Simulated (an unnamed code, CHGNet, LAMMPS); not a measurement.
Ladder of methods for the lattice parameter a of A-type hexagonal La2O3

Reference value: 3.934 Å (measured, 300 K, not corrected to a static lattice, our sources range from 3.934 to 3.940; as tabulated in Santana et al. (2016), arXiv:1608.06321).

| level (code) | value (Å) | difference (%) |
|---|---|---|
| ionic model grimes2000 (shell model, LAMMPS) | 3.908 | -0.66 |
| CHGNet 0.3.0 | 3.922 | -0.31 |
| LDA (unnamed code) | 3.883 | -1.30 |
| PBE (unnamed code) | 3.941 | +0.18 |
| PBEsol (unnamed code) | 3.906 | -0.71 |
| PBEsol+SOC (unnamed code) | 3.906 | -0.71 |
| PBE-D3(BJ) (unnamed code) | 3.923 | -0.28 |
| PBE-D4 (unnamed code) | 3.920 | -0.36 |
| rVV10 (unnamed code) | 3.960 | +0.66 |
| r²SCAN (unnamed code) | 3.935 | +0.03 |
| r²SCAN+SOC (unnamed code) | 3.935 | +0.03 |
| HSE06 (unnamed code) | 3.919 | -0.38 |

Leaving aside ionic model grimes2000 (such potentials are often fitted to it): The reference is not for a static lattice or low temperature, so close values are not ranked against it.

The measured value isn't corrected to a static lattice, so vibrations enter the comparison.  Cutoffs and k meshes differ between the levels. The unnamed code's density-functional and Hartree–Fock values are scalar-relativistic unless marked +SOC, with PAW data made under PBE.

Empirical potentials (ionic model grimes2000) are fitted to chosen data: where that held the value shown, agreement is built in, and what lay outside the fit can be far off. Machine-learned potentials (CHGNet 0.3.0) are trained on DFT data: a solid inside that data is no test of them.

Differences are worked out from the printed values.

The unnamed code is a program for electronic structure.
